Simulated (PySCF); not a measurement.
**SiH4S (sulfanylsilane): B3LYP/STO-3G**

What is the vertical ionisation energy of SiH4S (sulfanylsilane) at B3LYP/STO-3G? Input form: a Python script.

The results are computed with PySCF 2.14.0.

6 further runs of the same task are left out: 6 set aside as unsound or not needed.

**1. The system as given**

SiH4S: 6 atoms, total charge 0, spin state singlet. As SMILES, `[SiH3]S`. The shape is that of a PBE0-D4/def2-TZVP optimisation.

Bond lengths: Si1–S2 2.137 Å, Si1–H3 1.485 Å, Si1–H4 1.482 Å, Si1–H5 1.485 Å, S2–H6 1.344 Å. Angles: Si1–S2–H6 94.7°, S2–Si1–H3 111.6°, S2–Si1–H4 104.8°, S2–Si1–H5 111.6°, H3–Si1–H4 110.0°, H3–Si1–H5 108.8°, H4–Si1–H5 110.0°.

**2. The energy at B3LYP/STO-3G**

Contents of job.py:

```python
# [SiH3]S
from pyscf import gto, dft

system = gto.M(
    atom=[
    ('Si', (-0.169800, -0.263400, -0.436000)),
    ('S', (0.907300, -0.012600, 1.392800)),
    ('H', (-1.629800, -0.074300, -0.241600)),
    ('H', (0.108600, -1.658300, -0.852500)),
    ('H', (0.299800, 0.681200, -1.481100)),
    ('H', (0.526100, 1.263300, 1.572300)),
],
    charge=0,
    max_memory=1860,
    verbose=4,
    spin=0,
    basis='sto-3g',
)

calc0 = dft.RKS(system, xc='b3lyp')
calc0.conv_tol = 1e-10
calc0.grids.level = 5
calc0.kernel()
if not calc0.converged:
    calc0 = calc0.newton().run(calc0.mo_coeff, calc0.mo_occ)

energy = calc0.e_tot
print('E(%s) = %.9f' % ('B3LYP', energy))
```

Run with:

```console
$ OMP_NUM_THREADS=1 python job.py
```

The program printed:

```text
PySCF version 2.14.0

[INPUT] num. atoms = 6
[INPUT] num. electrons = 34
[INPUT] charge = 0
[INPUT] spin (= nelec alpha-beta = 2S) = 0
[INPUT] symmetry False subgroup None
[INPUT] Mole.unit = angstrom
[INPUT] Symbol           X                Y                Z      unit          X                Y                Z       unit  Magmom
[INPUT]  1 Si    -0.169800000000  -0.263400000000  -0.436000000000 AA   -0.320875495951  -0.497753861210  -0.823920590310 Bohr   0.0
[INPUT]  2 S      0.907300000000  -0.012600000000   1.392800000000 AA    1.714548512818  -0.023810549170   2.632010546294 Bohr   0.0
[INPUT]  3 H     -1.629800000000  -0.074300000000  -0.241600000000 AA   -3.079875637816  -0.140406651055  -0.456557831695 Bohr   0.0
[INPUT]  4 H      0.108600000000  -1.658300000000  -0.852500000000 AA    0.205224257128  -3.133732832366  -1.610991521192 Bohr   0.0
[INPUT]  5 H      0.299800000000   0.681200000000  -1.481100000000 AA    0.566539892145   1.287281436054  -2.798873363093 Bohr   0.0
[INPUT]  6 H      0.526100000000   1.263300000000   1.572300000000 AA    0.994184914134   2.387291013163   2.971216385654 Bohr   0.0

nuclear repulsion = 89.2386347018964
number of shells = 14
number of NR pGTOs = 66
number of NR cGTOs = 22
basis = sto-3g
ecp = {}

******** <class 'pyscf.dft.rks.RKS'> ********
method = RKS
initial guess = minao
damping factor = 0
level_shift factor = 0
DIIS = <class 'pyscf.scf.diis.CDIIS'>
diis_start_cycle = 1
diis_space = 8
diis_damp = 0
SCF conv_tol = 1e-10
SCF conv_tol_grad = None
SCF max_cycles = 50
direct_scf = True
direct_scf_tol = 1e-13
XC library pyscf.dft.libxc version 7.0.0
    S. Lehtola, C. Steigemann, M. J.T. Oliveira, and M. A.L. Marques.,  SoftwareX 7, 1–5 (2018)
XC functionals = b3lyp
    P. J. Stephens, F. J. Devlin, C. F. Chabalowski, and M. J. Frisch.,  J. Phys. Chem. 98, 11623 (1994)
radial grids:
    Treutler-Ahlrichs [JCP 102, 346 (1995); DOI:10.1063/1.469408] (M4) radial grids

becke partition: Becke, JCP 88, 2547 (1988); DOI:10.1063/1.454033
pruning grids: <function nwchem_prune>
grids dens level: 5
symmetrized grids: False
atomic radii adjust function: <function treutler_atomic_radii_adjust>
small_rho_cutoff = 0
Set gradient conv threshold to 1e-05
Initial guess from minao.
tot grids = 180760
init E= -681.861705477889
  HOMO = -0.259354373946633  LUMO = 0.101591921747441  gap/eV = 9.82185
cycle= 1 E= -682.289359467842  delta_E= -0.428  |g|= 0.278  |ddm|= 2.61
  HOMO = -0.0670539905397263  LUMO = 0.21442794944197  gap/eV = 7.65951
cycle= 2 E= -682.298249338022  delta_E= -0.00889  |g|= 0.25  |ddm|= 1.08
  HOMO = -0.124545070735063  LUMO = 0.20995297135769  gap/eV = 9.10216
cycle= 3 E= -682.325905071572  delta_E= -0.0277  |g|= 0.00558  |ddm|= 0.515
  HOMO = -0.123525182124082  LUMO = 0.209580341837918  gap/eV = 9.06426
cycle= 4 E= -682.325924525251  delta_E= -1.95e-05  |g|= 0.00145  |ddm|= 0.0199
  HOMO = -0.123564661217829  LUMO = 0.209937585400374  gap/eV = 9.07506
cycle= 5 E= -682.325925615131  delta_E= -1.09e-06  |g|= 0.000302  |ddm|= 0.0039
  HOMO = -0.12368308729528  LUMO = 0.209847947251324  gap/eV = 9.07584
cycle= 6 E= -682.325925658066  delta_E= -4.29e-08  |g|= 1.95e-05  |ddm|= 0.000668
  HOMO = -0.123678870777427  LUMO = 0.209848009767064  gap/eV = 9.07573
cycle= 7 E= -682.325925658267  delta_E= -2.01e-10  |g|= 1.03e-06  |ddm|= 4.65e-05
  HOMO = -0.123678065429945  LUMO = 0.209848349591773  gap/eV = 9.07572
cycle= 8 E= -682.325925658269  delta_E= -1.48e-12  |g|= 2.78e-07  |ddm|= 3.39e-06
  HOMO = -0.123678136523707  LUMO = 0.209848306357024  gap/eV = 9.07572
Extra cycle  E= -682.325925658268  delta_E= 4.55e-13  |g|= 1.16e-07  |ddm|= 9.71e-07
converged SCF energy = -682.325925658268
E(B3LYP) = -682.325925658
```

Wall time 2.9 s (1 thread of Arm Neoverse V2, shared host); peak memory 0.21 GiB.

**3. The doublet cation**

Contents of input.xyz:

```xyz
6
H4SSi
Si    -0.169800    -0.263400    -0.436000
S      0.907300    -0.012600     1.392800
H     -1.629800    -0.074300    -0.241600
H      0.108600    -1.658300    -0.852500
H      0.299800     0.681200    -1.481100
H      0.526100     1.263300     1.572300
```

Contents of calc.py:

```python
from pyscf import gto, dft

mol = gto.M(
    atom='input.xyz',
    spin=1,
    verbose=3,
    charge=1,
    max_memory=1860,
    basis='sto-3g',
)

mf = dft.UKS(mol, xc='b3lyp')
mf.grids.level = 5
mf.conv_tol = 1e-10
mf.kernel()
if not mf.converged:
    mf = mf.newton().run(mf.mo_coeff, mf.mo_occ)

energy = mf.e_tot
print(f'total energy: {energy:.8f} hartree')
```

Run with:

```console
$ OMP_NUM_THREADS=1 python calc.py
```

The program printed:

```text
converged SCF energy = -682.067230533651  <S^2> = 0.7520905  2S+1 = 2.0020894
total energy: -682.06723053 hartree
```

Run time: 5.4 s. Hardware: 1 thread of Arm Neoverse V2, shared host; peak memory 0.21 GiB.

**4. Outcome**

Level: B3LYP/STO-3G.

| quantity | value |
| --- | --- |
| singlet SiH4S: total energy | -682.32593 Eh |
| singlet SiH4S: dipole moment | 1.01 D |
| singlet SiH4S: HOMO energy | -3.37 eV |
| singlet SiH4S: LUMO energy | 5.71 eV |
| singlet SiH4S: HOMO–LUMO gap | 9.08 eV |
| doublet cation: total energy | -682.06723 Eh |
| doublet cation: HOMO energy (highest over α and β) | -14.13 eV |
| doublet cation: LUMO energy (lowest over α and β) | -10.57 eV |
| doublet cation: ⟨S²⟩ | 0.752 |
| vertical ionisation energy (to the doublet cation) | 7.039 eV |

What this shows: The vertical ionisation energy comes to 7.04 eV (679 kJ/mol). The negative HOMO energy of the first species, 3.37 eV, lies 3.67 eV below that difference. In a minimal basis such a difference can be off by several eV, whatever the method. Mulliken charges (doublet cation) run from -0.04 on H4 to +0.53 on Si1; they depend strongly on the basis.
